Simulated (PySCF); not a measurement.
## silane: calculation against experiment

**What was measured.**

Zheng, Zhang, Jin, Southworth, Cheng, Phys. Chem. Chem. Phys. 2022, 24, 13587 lists, for the gas: Si 1s binding energy of Si1 1847 eV.

How close the calculation comes is told at the end.

Species: silane, SiH4.
Atom-mapped SMILES: `[SiH4:1]` (hydrogens: H2, H3, H4, H5 on Si1)

Geometry (GFN2-xTB, Å), atoms numbered from 1 in this order:
```xyz
5
SiH4 angstrom
Si     0.0017    0.0005   -0.0033
H     -0.3321    1.2366   -0.7065
H     -0.6879   -1.1206   -0.6366
H      1.4444   -0.2201   -0.0627
H     -0.4175    0.1065    1.3919
```

The PySCF runs (gas phase, on this GFN2-xTB geometry; non-relativistic but for the core-level run):

```csv
level,job,basis functions,wall time
"delta-SCF UKS SCAN, pcX-2 on the ionised atom, pcseg-1 elsewhere, spin-free X2C","ΔSCF core ionisation, 2 holes",80,1.3 s
```

Hardware: one thread, x86-64 server, shared host.

**Comparison with experiment**

**Core binding energies.** Delta-SCF UKS SCAN, pcX-2 on the ionised atom, pcseg-1 elsewhere, spin-free X2C (PySCF 2.14.0).

| level and atom | computed (eV) | measured (eV) | computed − measured (eV) |
| --- | --- | --- | --- |
| Si 1s, Si1 | 1846.70 | 1847 | -0.30 |

Sources, in the order of the opening: Zheng, Zhang, Jin, Southworth, Cheng, Phys. Chem. Chem. Phys. 2022, 24, 13587. The computed values are vertical, without vibrational structure; measured positions hang on the energy calibration. 

No measured geometry was used, and the causes of the misses weren't examined.
